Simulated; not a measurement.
# Property card for ZrNi₂

Level of theory: DFT r2SCAN, scalar-relativistic, plane waves, PAW.

Plane waves to 500 eV, a k mesh through Γ of 10×10×10 on the computed 6-atom cell and Gaussian smearing (0.10 eV); no spin polarisation.

The structure is relaxed at this level of theory with its symmetry kept. Whether it is the stable form of this composition wasn't checked.

```
Zr Ni
1.0
     0.00000    3.45667    3.45667
     3.45667    0.00000    3.45667
     3.45667    3.45667    0.00000
Zr Ni
2 4
Cartesian
  3.4567 3.4567 3.4567
  5.1850 5.1850 5.1850
  0.8642 0.8642 0.8642
  0.8642 2.5925 2.5925
  2.5925 2.5925 0.8642
  2.5925 0.8642 2.5925
```

| Property | Result |
| --- | --- |
| Space group | Fd-3m (No. 227) |
| Volume per atom | 92.9 bohr³ |
| Formation energy from the elements' standard states (uncorrected) | -0.394 eV/atom |
| Generalised Kohn–Sham band gap | none (metal) |
| Density of states at the Fermi level | 6.02 states/eV per cell |
| Löwdin character within 0.5 eV of the Fermi level | Zr 4d 46 %, Ni 3d 42 %, unprojected 4 % |
| Bulk modulus | 180 GPa |
| Its pressure derivative | 4.3 |
| Bader charges (e) | Zr (2 in the cell) 1.43, Ni (4 in the cell) -0.72 |

Spin polarisation was left out, and a magnetic state may lie lower.

A ferromagnetic start lost its moments in a first run, so spin was left out; other magnetic orders weren't tried.

Timing: 11 of the runs behind this took 20 s to 2.3 min of wall time each (median 36 s), on 1 to 4 threads of Arm Neoverse V1 (where recorded). Among them: r2SCAN single point (8 runs), 32 s to 2.3 min each on one thread; r2SCAN cell relaxation, 1.8 min on one thread. Each time covers all that its run computed. Some hosts were shared with other jobs. The program was a development build.
